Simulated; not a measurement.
For zinc-blende HgS (metastable phase), PBEsol+SOC (plane waves, PAW) gives:

| Property | Result |
|---|---|
| lattice constant a | 5.853 Å |
| bulk modulus B0 | 62.2 GPa |
| band gap at the measured cell | 0.04 eV |

Q: What does PBE0 (PAW) give for the same quantities?

A: 
- lattice constant a: 5.919 Å (goes up by 1.1 %)
- bulk modulus: 60.2 GPa (decreases by 3.2 %)
- band gap at the measured cell: 0.99 eV (grows by 0.95 eV; the small PBEsol+SOC gap lies in an inverted band order, with the Hg s-like level at Γ below the p-like ones, so the change in gap isn't the full shift of that level)

For comparison: lattice constant a 5.841 Å (measured, 295 K, not corrected to a static lattice; as tabulated in Cardona et al. (2009), arXiv:0908.2634).

Changes are worked out from the printed values.

Unless a cell is named, each level is at its own relaxed cell (PBEsol+SOC 25.07, PBE0 25.92 Å³/atom).

Levels without +SOC leave out spin–orbit coupling, which shifts energies and cells of such heavy elements.

Levels without +SOC have no spin–orbit coupling; where heavier elements are present it shifts gaps, mostly down, and can invert bands. Density-functional gaps are differences of (generalised) Kohn–Sham levels.

The program's density-functional and Hartree–Fock values are scalar-relativistic unless marked +SOC, with PAW data made under PBE.
